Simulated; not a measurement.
# AlH₃ (singlet): B97M-V, PBE0 over a scan of the distance Al1–H3, cc-pVDZ, part 2 of 3

Gaussian basis; cc-pVDZ, all electrons in the functionals. The steps go on from the part before.

**11. B97M-V, 4.234 Å**

in.yaml

```yaml
crystal:
  periodic: [false, false, false]
  atoms:
    - {symbol: Al, position_ang: [0.045208, -0.076613, 0.000157]}
    - {symbol: H, position_ang: [1.630984, -0.061562, 0.000074]}
    - {symbol: H, position_ang: [-2.106498, 3.569873, -0.007292]}
    - {symbol: H, position_ang: [-0.734645, -1.457458, 0.003030]}
basis:
  gaussian: {orbitals: cc-pVDZ}
magnetization: {spin_polarized: true, initial_magnetization: 0}
hamiltonian: {xc: {name: B97M-V}}
```

On the command line:

```bash
$ dft run in.yaml --threads 1 --pin off --events-out ev --progress --plain --max-ram 2393MiB
```

What it wrote (excerpt; [...] marks lines left out):

```text
Functional definition: B97M-V
  name "B97M-V"
  cite "Mardirossian & Head-Gordon, J. Chem. Phys. 142, 074111 (2015) doi:10.1063/1.4907719"
  cite "Becke, J. Chem. Phys. 107, 8554 (1997) doi:10.1063/1.475007"
  cite "Vydrov & Van Voorhis, J. Chem. Phys. 133, 244103 (2010) doi:10.1063/1.3521275"
  # Of w^i u^j: cxij and so on, Table III.
[...]
  gx(w, u) = cx00 + cx01*u + cx02*u^2 + (cx10 + cx11*u)*w
[...]
      + integral(e_c_pw_mod_opposite_spin*gos(b97_w_opposite, b97_u_opposite)) + vv10(b, c)
310 factors; integrals over basis functions are off by at most 1.1e-3 eV
[...]
mean field -6639.46213729 eV, -243.9957331562 hartree, gradient 8.4e-5 eV, S^2 0.966786; 3 other end points of the search recorded, 0 dependent functions left out
reference -6639.46220105 eV, -243.9957354994 hartree; 8, 8 occupied and 25, 25 virtual orbitals, 310 factors
Total energy: -6639.46220105 eV, -243.9957354994 hartree
```

Run time: 14 s. Hardware: 1 thread of Arm Neoverse V2, shared host.

From the report: ⟨S²⟩ of the determinant 0.967 (pure singlet: 0.00). The determinant is far from a pure spin state, so its energy mixes those of several spin states (harmless only where they are near-degenerate, as at dissociation).

From 1.586 Å: +3.833 eV.

**12. B97M-V, 5.462 Å**

in.yaml

```yaml
crystal:
  periodic: [false, false, false]
  atoms:
    - {symbol: Al, position_ang: [0.066171, -0.112140, 0.000229]}
    - {symbol: H, position_ang: [1.651947, -0.097089, 0.000146]}
    - {symbol: H, position_ang: [-2.709601, 4.591948, -0.009380]}
    - {symbol: H, position_ang: [-0.713682, -1.492985, 0.003102]}
basis:
  gaussian: {orbitals: cc-pVDZ}
magnetization: {spin_polarized: true, initial_magnetization: 0}
hamiltonian: {xc: {name: B97M-V}}
```

The command is unchanged.

What it wrote (excerpt; [...] marks lines left out):

```text
Functional definition: B97M-V
  name "B97M-V"
  cite "Mardirossian & Head-Gordon, J. Chem. Phys. 142, 074111 (2015) doi:10.1063/1.4907719"
  cite "Becke, J. Chem. Phys. 107, 8554 (1997) doi:10.1063/1.475007"
  cite "Vydrov & Van Voorhis, J. Chem. Phys. 133, 244103 (2010) doi:10.1063/1.3521275"
  # Of w^i u^j: cxij and so on, Table III.
[...]
  gx(w, u) = cx00 + cx01*u + cx02*u^2 + (cx10 + cx11*u)*w
[...]
      + integral(e_c_pw_mod_opposite_spin*gos(b97_w_opposite, b97_u_opposite)) + vv10(b, c)
309 factors; integrals over basis functions are off by at most 1.1e-3 eV
[...]
mean field -6639.44108576 eV, -243.9949595268 hartree, gradient 4.8e-5 eV, S^2 1.000572; 3 other end points of the search recorded, 0 dependent functions left out
reference -6639.44115446 eV, -243.9949620517 hartree; 8, 8 occupied and 25, 25 virtual orbitals, 309 factors
Total energy: -6639.44115446 eV, -243.9949620517 hartree
```

Wall time 8 s (1 thread of Arm Neoverse V2, shared host).

From the report: ⟨S²⟩ of the determinant 1.001 (pure singlet: 0.00). The determinant is far from a pure spin state, so its energy mixes those of several spin states (harmless only where they are near-degenerate, as at dissociation).

From 1.586 Å: +3.854 eV.

**13. PBE0, 1.280 Å**

in.yaml

```yaml
crystal:
  periodic: [false, false, false]
  atoms:
    - {symbol: Al, position_ang: [-0.005221, 0.008848, -0.000018]}
    - {symbol: H, position_ang: [1.580555, 0.023899, -0.000101]}
    - {symbol: H, position_ang: [-0.655713, 1.111235, -0.002270]}
    - {symbol: H, position_ang: [-0.785074, -1.371997, 0.002855]}
basis:
  gaussian: {orbitals: cc-pVDZ}
hamiltonian: {xc: {name: PBE0}}
output: {orbitals: {seedname: orbitals}}
```

The command is unchanged.

What it wrote (excerpt; [...] marks lines left out):

```text
Functional definition: PBE0
  name "PBE0"
  cite "Adamo & Barone, J. Chem. Phys. 110, 6158 (1999) doi:10.1063/1.478522"
  cite "Perdew, Burke & Ernzerhof, Phys. Rev. Lett. 77, 3865 (1996) doi:10.1103/PhysRevLett.77.3865"
  parent pbe
[...]
308 factors; integrals over basis functions are off by at most 1.2e-3 eV
[...]
mean field -6640.41598345 eV, -244.0307863563 hartree, gradient 2.2e-5 eV, S^2 0.000000; 0 other end points of the search recorded, 0 dependent functions left out
reference -6640.41601240 eV, -244.0307874200 hartree; 8, 8 occupied and 25, 25 virtual orbitals, 308 factors
Total energy: -6640.41601240 eV, -244.0307874200 hartree
```

It took 0.33 s on 1 thread of Arm Neoverse V2, shared host.

**14. PBE0, 1.437 Å**

in.yaml

```yaml
crystal:
  periodic: [false, false, false]
  atoms:
    - {symbol: Al, position_ang: [-0.002541, 0.004306, -0.000009]}
    - {symbol: H, position_ang: [1.583235, 0.019357, -0.000092]}
    - {symbol: H, position_ang: [-0.732820, 1.241907, -0.002537]}
    - {symbol: H, position_ang: [-0.782395, -1.376538, 0.002864]}
basis:
  gaussian: {orbitals: cc-pVDZ}
hamiltonian: {xc: {name: PBE0}}
output: {forces: true, orbitals: {seedname: orbitals}}
```

Same command.

What it wrote (excerpt; [...] marks lines left out):

```text
Functional definition: PBE0
  name "PBE0"
  cite "Adamo & Barone, J. Chem. Phys. 110, 6158 (1999) doi:10.1063/1.478522"
  cite "Perdew, Burke & Ernzerhof, Phys. Rev. Lett. 77, 3865 (1996) doi:10.1103/PhysRevLett.77.3865"
  parent pbe
[...]
308 factors; integrals over basis functions are off by at most 1.1e-3 eV
[...]
Total energy: -6641.20867929 eV, -244.0599173911 hartree
Atom 0 at    -0.002541     0.004306    -0.000009 Å, force     1.312213    -2.223803     0.004543 eV/Å
Atom 1 at     1.583235     0.019357    -0.000092 Å, force     0.161986    -0.029967     0.000056 eV/Å
Atom 2 at    -0.732820     1.241907    -0.002537 Å, force    -1.422115     2.410054    -0.004923 eV/Å
Atom 3 at    -0.782395    -1.376538     0.002864 Å, force    -0.052083    -0.156284     0.000324 eV/Å
Dipole moment:    -0.026699     0.045247    -0.000092 e Å
```

It took 0.42 s on 1 thread of Arm Neoverse V2, shared host.

The fields below are evaluated on a grid from the run's orbitals.

Frontier orbitals at PBE0/cc-pVDZ, with the share of their density that lies nearest to each atom:

```csv
orbital,energy (eV),lies on
HOMO-1,-8.72,"H3 51 %; H2, H4 about 20 % each; Al1 9 %"
HOMO,-8.45,"H2, H4 about 44 % each; Al1 10 %"
LUMO,-1.71,"Al1 47 %; H2, H3, H4 about 18 % each"
```

ELF in a plane through or near 4 of the atoms.

Ten even steps from '0' (0.00) to '9' (1.00):
```
0000000000000000000000000000
0000000000000000000000000000
0000000000012232100000000000
0000000001479999741000000000
0000000015999999995100000000
0000000027999999997200000000
0000000015999999995100000000
0000000002689899852000000000
0000023333211230133333200000
0001489999615765168999841000
0002799999825784289999972000
0003899999972121799999993000
0003899999997337999999983000
0001699999996226999999961000
0000169999973113799998620000
0000002566520000246652000000
0000000000000000000000000000
0000000000000000000000000000
0000000000000000000000000000
0000000000000000000000000000
```
The map spans 7.9 Å across and 8.1 Å up, centred on the molecule. Atoms in the plane (x, y in Å): Al1 (0.0, 0.0), H2 (-1.4, -0.8), H3 (0.0, 1.5), H4 (1.4, -0.8).

On the surface of density 0.002 e/bohr³ the electrostatic potential runs from -0.43 to 3.82 V.

**15. PBE0, 1.586 Å**

in.yaml

```yaml
crystal:
  periodic: [false, false, false]
  atoms:
    - {symbol: Al, position_ang: [0.000000, 0.000000, 0.000000]}
    - {symbol: H, position_ang: [1.585776, 0.015051, -0.000083]}
    - {symbol: H, position_ang: [-0.805923, 1.365794, -0.002790]}
    - {symbol: H, position_ang: [-0.779853, -1.380845, 0.002873]}
basis:
  gaussian: {orbitals: cc-pVDZ}
hamiltonian: {xc: {name: PBE0}}
output: {orbitals: {seedname: orbitals}}
```

The command is unchanged.

What it wrote (excerpt; [...] marks lines left out):

```text
Functional definition: PBE0
  name "PBE0"
  cite "Adamo & Barone, J. Chem. Phys. 110, 6158 (1999) doi:10.1063/1.478522"
  cite "Perdew, Burke & Ernzerhof, Phys. Rev. Lett. 77, 3865 (1996) doi:10.1103/PhysRevLett.77.3865"
  parent pbe
[...]
308 factors; integrals over basis functions are off by at most 1.0e-3 eV
[...]
mean field -6641.40868511 eV, -244.0672674694 hartree, gradient 1.9e-5 eV, S^2 0.000000; 0 other end points of the search recorded, 0 dependent functions left out
reference -6641.40871372 eV, -244.0672685207 hartree; 8, 8 occupied and 25, 25 virtual orbitals, 308 factors
Total energy: -6641.40871372 eV, -244.0672685207 hartree
```

Wall time 0.33 s (1 thread of Arm Neoverse V2, shared host).

Orbitals, density, ELF and potential are computed afterwards from the orbital file.

Frontier orbitals at PBE0/cc-pVDZ, with the share of their density that lies nearest to each atom:

```csv
orbital,energy (eV),lies on
HOMO-1,-8.54,"H3, H4 about 44 % each; Al1 10 %"
HOMO,-8.54,"H2 59 %; H3, H4 about 16 % each; Al1 9 %"
LUMO,-1.75,"Al1 49 %; H2, H3, H4 about 17 % each"
```

ELF in a plane through or near 4 of the atoms.

Ten even steps from ' ' (0.00) to '@' (1.00):
```
                                                        
                                                        
                      ..::----::..                      
                  ..++%%@@@@@@@@%%++..                  
                ::**@@@@@@@@@@@@@@@@**::                
                --%%@@@@@@@@@@@@@@@@%%--                
                ::**@@@@@@@@@@@@@@@@**::                
                ..--##@@@@@@@@@@@@##--..                
            ..::::::----::....::----::::::....          
        --**%%%%%%%%++  ==####==  ++%%%%%%%%**--        
      ::##@@@@@@@@@@@@::--####==..@@@@@@@@@@@@##::      
      --@@@@@@@@@@@@@@%%::    ..@@@@@@@@@@@@@@%%--      
      --%%@@@@@@@@@@@@@@##----##@@@@@@@@@@@@@@%%--      
      ..**@@@@@@@@@@@@@@**::::**@@@@@@@@@@@@@@++..      
        ..++%%@@@@@@@@**::..  ::**@@@@@@@@%%++..        
            ..==++++==..        ..--++++--..            
                                                        
                                                        
                                                        
                                                        
```
The map spans 7.9 Å across and 8.4 Å up, centred on the molecule. Atoms in the plane (x, y in Å): Al1 (0.0, 0.0), H2 (0.0, 1.6), H3 (-1.4, -0.8), H4 (1.4, -0.8).

log10 of the density (e/Å³) in the same plane.

Values, 10 rows by 14 columns:
```
-4.0 -4.0 -4.0 -4.0 -4.0 -4.0 -3.9 -3.9 -4.0 -4.0 -4.0 -4.0 -4.0 -4.0
-4.0 -4.0 -4.0 -4.0 -3.4 -2.9 -2.6 -2.5 -2.7 -3.1 -3.7 -4.0 -4.0 -4.0
-4.0 -4.0 -3.9 -3.2 -2.5 -1.8 -1.2 -1.1 -1.5 -2.1 -2.8 -3.6 -4.0 -4.0
-4.0 -4.0 -3.3 -2.7 -1.9 -1.1 -0.2  0.1 -0.7 -1.5 -2.3 -3.0 -3.6 -4.0
-4.0 -3.4 -2.7 -2.0 -1.4 -0.9 -0.4 -0.2 -0.7 -1.2 -1.7 -2.4 -3.0 -3.8
-3.9 -3.0 -2.1 -1.2 -0.5 -0.3  0.6  1.3 -0.3 -0.3 -0.8 -1.7 -2.5 -3.4
-3.9 -3.0 -2.1 -1.1 -0.3 -0.2 -0.7 -0.8 -0.4 -0.1 -0.7 -1.6 -2.5 -3.4
-4.0 -3.4 -2.7 -2.0 -1.6 -1.5 -1.7 -1.8 -1.6 -1.5 -1.8 -2.4 -3.1 -3.9
-4.0 -4.0 -3.7 -3.2 -2.9 -2.8 -2.9 -2.9 -2.8 -2.9 -3.0 -3.4 -4.0 -4.0
-4.0 -4.0 -4.0 -4.0 -4.0 -4.0 -4.0 -4.0 -4.0 -4.0 -4.0 -4.0 -4.0 -4.0
```
The map spans 7.9 Å across and 8.4 Å up, centred on the molecule. Atoms in the plane (x, y in Å): Al1 (0.0, 0.0), H2 (0.0, 1.6), H3 (-1.4, -0.8), H4 (1.4, -0.8).

On the surface of density 0.002 e/bohr³ the electrostatic potential runs from -0.37 to 3.78 V.

**16. PBE0, 1.725 Å**

in.yaml

```yaml
crystal:
  periodic: [false, false, false]
  atoms:
    - {symbol: Al, position_ang: [0.002376, -0.004026, 0.000008]}
    - {symbol: H, position_ang: [1.588151, 0.011026, -0.000075]}
    - {symbol: H, position_ang: [-0.874265, 1.481611, -0.003027]}
    - {symbol: H, position_ang: [-0.777477, -1.384871, 0.002881]}
basis:
  gaussian: {orbitals: cc-pVDZ}
hamiltonian: {xc: {name: PBE0}}
output: {orbitals: {seedname: orbitals}}
```

Same command.

What it wrote (excerpt; [...] marks lines left out):

```text
Functional definition: PBE0
  name "PBE0"
  cite "Adamo & Barone, J. Chem. Phys. 110, 6158 (1999) doi:10.1063/1.478522"
  cite "Perdew, Burke & Ernzerhof, Phys. Rev. Lett. 77, 3865 (1996) doi:10.1103/PhysRevLett.77.3865"
  parent pbe
[...]
308 factors; integrals over basis functions are off by at most 1.0e-3 eV
[...]
mean field -6641.31752617 eV, -244.0639174402 hartree, gradient 4.5e-5 eV, S^2 0.000000; 0 other end points of the search recorded, 0 dependent functions left out
reference -6641.31755459 eV, -244.0639184844 hartree; 8, 8 occupied and 25, 25 virtual orbitals, 308 factors
Total energy: -6641.31755459 eV, -244.0639184844 hartree
```

Wall time 0.33 s (1 thread of Arm Neoverse V2, shared host).

From 1.586 Å: +0.091 eV.

**17. PBE0, 1.891 Å**

in.yaml

```yaml
crystal:
  periodic: [false, false, false]
  atoms:
    - {symbol: Al, position_ang: [0.005209, -0.008828, 0.000018]}
    - {symbol: H, position_ang: [1.590985, 0.006223, -0.000065]}
    - {symbol: H, position_ang: [-0.955791, 1.619775, -0.003309]}
    - {symbol: H, position_ang: [-0.774643, -1.389673, 0.002891]}
basis:
  gaussian: {orbitals: cc-pVDZ}
hamiltonian: {xc: {name: PBE0}}
output: {forces: true, orbitals: {seedname: orbitals}}
```

Same command.

What it wrote (excerpt; [...] marks lines left out):

```text
Functional definition: PBE0
  name "PBE0"
  cite "Adamo & Barone, J. Chem. Phys. 110, 6158 (1999) doi:10.1063/1.478522"
  cite "Perdew, Burke & Ernzerhof, Phys. Rev. Lett. 77, 3865 (1996) doi:10.1103/PhysRevLett.77.3865"
  parent pbe
[...]
308 factors; integrals over basis functions are off by at most 1.4e-3 eV
[...]
Total energy: -6641.01294964 eV, -244.0527244589 hartree
Atom 0 at     0.005209    -0.008828     0.000018 Å, force    -1.127245     1.910336    -0.003902 eV/Å
Atom 1 at     1.590985     0.006223    -0.000065 Å, force     0.087474     0.066385    -0.000140 eV/Å
Atom 2 at    -0.955791     1.619775    -0.003309 Å, force     1.140173    -1.932245     0.003947 eV/Å
Atom 3 at    -0.774643    -1.389673     0.002891 Å, force    -0.100402    -0.044476     0.000095 eV/Å
Dipole moment:     0.064070    -0.108579     0.000222 e Å
```

It took 0.39 s on 1 thread of Arm Neoverse V2, shared host.

From 1.586 Å: +0.396 eV.

(Part 2 of 3 ends here.)
